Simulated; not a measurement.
For fcc Pb, r²SCAN (plane waves, PAW) gives:

```
Property                               Value
------------------------------  ------------
equilibrium lattice constant a       4.994 Å
bulk modulus                        43.7 GPa
cohesive energy                 2.82 eV/atom
```

Q: What does HSE06 (plane waves, PAW) give for the same quantities?

A: 
- lattice constant a: 4.998 Å (increases by 0.1 %)
- bulk modulus: 42.2 GPa (decreases by 3.4 %)
- cohesive energy: 2.79 eV/atom (decreases by 0.03 eV/atom)

For comparison: lattice constant a 4.902 Å (measured, low-temperature or extrapolated to 0 K; zero-point anharmonic expansion removed, sources range from 4.902 to 4.912; as tabulated in Csonka et al. (2009), arXiv:0903.4037); bulk modulus 47 GPa (measured, corrected for temperature and zero-point phonon effects; as tabulated in Levämäki et al. (2014), arXiv:1402.3671).

Changes are worked out from the printed values. The crystal was run on a 20×20×20 k-mesh with r²SCAN but on 12×12×12 with HSE06, so the small changes in lattice constant and bulk modulus may partly come from the mesh.

Unless a cell is named, each level is at its own relaxed cell (r²SCAN 31.13, HSE06 31.21 Å³/atom).

Levels without +SOC leave out spin–orbit coupling, which shifts energies and cells of such heavy elements.

The program's density-functional and Hartree–Fock values are scalar-relativistic unless marked +SOC, with PAW data made under PBE.
